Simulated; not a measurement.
According to plane-wave PAW PBE, Sn in the β-Sn type structure (I4_1/amd) relaxes to a = 5.925 Å, c = 3.237 Å.

Electronic character: metallic (no gap).

An equation-of-state fit gives a bulk modulus of 47.2 GPa. The relaxed-ion elastic constants in GPa are C11 = 57.7, C12 = 60.1, C13 = 28.4, C33 = 77.7, C44 = 19.0, C66 = 21.5.

Measured, for comparison: B₀ (GPa) 57.0 [temperature not stated; as given in Tao Chen, Fengbo Yuan, Jianchuan Liu et al., Physical Review Materials (2023), arXiv:2209.05059] against 47.2; C11 (GPa) 75.3 [temperature not stated; as given in Daniel N. Blaschke, Journal of Physics and Chemistry of Solids (2018), arXiv:1804.01586] against 57.7; C12 (GPa) 61.6 [temperature not stated; as given in Daniel N. Blaschke, Journal of Physics and Chemistry of Solids (2018), arXiv:1804.01586] against 60.1. The calculation is for a static lattice.

Symmetry was held in the PBE relaxation. At this level the phase is mechanically unstable. As this level gives no gap, shear constants depend on the k-mesh and smearing (Fermi–Dirac, 0.1 eV here). Axis ratios of metals converge slowly with the k-mesh, so a and c are less sure than the volume. On the denser mesh and wider smearing of the elastic run this cell carries a stress of 0.4 GPa. Scalar-relativistic: spin–orbit coupling is off unless named, which matters more the heavier the elements.

Potentials: the later of the program's two PAW sets.
